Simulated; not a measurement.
**Computed properties of Mo$_{2}$C**

Mo$_{2}$C:
```xyz
12
Lattice="4.7077 0.0000 0.0000 0.0000 6.0039 0.0000 0.0000 0.0000 5.1772" Properties=species:S:1:pos:R:3 pbc="T T T"
Mo     1.1545     5.2724     0.4132
Mo     3.5532     0.7315     4.7640
Mo     1.1993     3.7334     3.0018
Mo     3.5084     2.2704     2.1754
Mo     3.5084     3.7334     4.7640
Mo     1.1993     2.2704     0.4132
Mo     3.5532     5.2724     2.1754
Mo     1.1545     0.7315     3.0018
C      2.3539     5.2649     3.8829
C      2.3539     0.7390     1.2943
C      0.0000     3.7410     1.2943
C      0.0000     2.2629     3.8829
```

Space group Pbcn (No. 60); conventional cell a = 4.7077 Å, b = 6.0039 Å, c = 5.1772 Å, α = β = γ = 90.00°.

Method: DFT-PBEsol with PAW potentials. The cell and atoms are relaxed at this level. Other levels are named where they apply.

Cell and energy:

| Property | Result |
|---|---|
| Volume per atom | 12.19 Å³ |
| Density | 9.26 g/cm³ |
| Formation energy from the elements (no fitted shifts) | -0.20 eV/atom |

Electronic structure:

| Property | Value |
|---|---|
| Electronic character | metallic (no gap) |
| Density of states at the Fermi level | 0.57 states/eV per atom (mean over ±0.08 eV) |
| Gap with spin–orbit coupling | none (metallic) |

Mechanics:

| Property | Result |
|---|---|
| Bulk modulus (Birch–Murnaghan fit) | 314 GPa |
| Pressure derivative B′ | 4.5 |

Phonons:

| Quantity | Value |
|---|---|
| Highest zone-centre frequency | 714 cm⁻¹ |
| Zone-centre stability | no imaginary mode at Γ |

Measured values beside these (the calculation is for a static lattice, so differences also hold thermal and zero-point effects unless the basis says static lattice):

| quantity | measured | PBEsol | basis and source |
|---|---|---|---|
| ΔH_f (eV/atom) | -0.12 | -0.20 | room temperature; 298 K; as given in Amanda Wang, Ryan Kingsbury, Matthew McDermott et al., Scientific Reports (2021), doi:10.1038/s41598-021-94550-5 |

The first step of the workflow began from a Materials Project structure, measured or hypothetical; the Crystallography Open Database files this formula in space group No. 60, but the cells were not matched. Its standing as an ambient phase is unchecked. The PBEsol relaxation kept the symmetry of its start. No spin polarisation was allowed. As this level gives no gap, phonon frequencies hold no LO–TO term and depend on the k-mesh and smearing (Fermi–Dirac, 0.1 eV here). The references are the lowest solids computed at this level, not always the standard phases. Spin–orbit coupling is left out wherever it is not named.

Potentials: the earlier of the program's two PAW sets. The files were generated under PBE; for other functionals the program regenerates the frozen cores, and for LDA and PBEsol the local potential too.
